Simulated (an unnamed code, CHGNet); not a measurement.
For zinc-blende AlSb, the machine-learned potential CHGNet 0.3.0 (trained on PBE and PBE+U data) gives:

| Item | Value |
|---|---|
| elastic constant C11 | 64.1 GPa |
| elastic constant C44 | 10.1 GPa |
| polycrystal shear modulus | 7.9 GPa |

Question: What does B3LYP (VWN-RPA form) (plane waves, PAW; the unnamed code) give for the same quantities?

Answer: 
- elastic constant C11: 82.2 GPa (goes up by 28 %)
- elastic constant C44: 41.7 GPa (grows by 310 %)
- Voigt–Reuss–Hill shear modulus: 33.4 GPa (rises by 320 %)

For comparison: elastic constant C11 87.7 GPa (measured, temperature not stated, no zero-point or thermal correction; as tabulated in Oses et al. (2018), arXiv:1811.08464); elastic constant C44 40.8 GPa (measured, temperature not stated, no zero-point or thermal correction; as tabulated in Oses et al. (2018), arXiv:1811.08464).

Changes are worked out from the printed values.

Unless a cell is named, each level is at its own relaxed cell (CHGNet 0.3.0 29.91, B3LYP (VWN-RPA form) 30.36 Å³/atom).

The unnamed code's density-functional and Hartree–Fock values are scalar-relativistic unless marked +SOC, with PAW data made under PBE.
